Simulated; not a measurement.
Bi₂Te₃ in space group R-3m (No. 166; Bi on 6c, Te on 3a, Te on 6c), DFT-r²SCAN+D4 with PAW potentials, all energies at zero smearing, with the estimated change up to a 700 eV cutoff added, with one set of potentials and settings (totals compare only within such a set). Cell of 5 atoms (2 Bi, 3 Te): -45808.714 eV.

```csv
element,reference phase,E (eV/atom)
Bi,"R-3m, 2 atoms in the cell",-12411.2119
Te,"P3_121, 3 atoms in the cell",-6994.9777
```

Formation energy per atom, worked out: (-45808.714 − 2×(-12411.2119) − 3×(-6994.9777))/5 = -0.271 eV/atom (-26 kJ per mol of atoms), at 0 K, without zero-point energy or fitted corrections.

Measured, for comparison: ΔH_f (eV/atom) -0.16 [room temperature; 298 K; as given in Amanda Wang, Ryan Kingsbury, Matthew McDermott et al., Scientific Reports (2021), doi:10.1038/s41598-021-94550-5] against -0.27. The calculation is for a static lattice.

The cell was relaxed with r²SCAN+D4 under the symmetry of its start. The references are the lowest solids computed at this level, not always the standard phases. Spin–orbit coupling is left out wherever it is not named.

Potentials: the later of the program's two PAW sets.
